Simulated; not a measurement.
## Band gap of 1T (CdI2-type) HfSe2: levels of theory against measurement

Reference value: 1.1 eV (measured, temperature not stated, not corrected to a static lattice; as tabulated in Das et al. (2018), arXiv:1807.05623).

| level (code) | value (eV) | cell (Å³/atom) |
|---|---|---|
| PBE+SOC | 0.38 (indirect) | 28.82 |
| PBEsol+SOC | 0.21 (indirect) | 24.98 |
| r²SCAN+SOC | (withheld) | 24.98 |
| HSE06+SOC | 0.94 (indirect) | 24.98 |

Q: Fill in the missing entries.

A: 
- r²SCAN+SOC, value (eV): 0.62 (indirect)

Differences against the reference: PBE+SOC -0.72 eV, PBEsol+SOC -0.89 eV, r²SCAN+SOC -0.48 eV, HSE06+SOC -0.16 eV.

Of the ranked levels HSE06+SOC (-0.16 eV) comes nearest. Among them PBEsol+SOC (-0.89 eV) misses by most. All 4 levels lie below the reference.

Semilocal Kohn–Sham gaps run low as a rule, and all computed gaps are for a static lattice, while measured ones hold electron–phonon shifts unless said otherwise.  PBE+SOC: for a layered or molecular solid the relaxed cell lies over 5 % above the published volume, where the minimum can be shallow. PBE+SOC: the cell comes from a level without a dispersion term, which matters for the spacing of layers, chains or molecules. Values are at the measured cell (atoms relaxed with PBEsol); PBE+SOC at the level's own equilibrium cell. Cutoffs and k meshes differ between the levels. The program's density-functional and Hartree–Fock values are scalar-relativistic unless marked +SOC, with PAW data made under PBE.

Differences are worked out from the printed values.
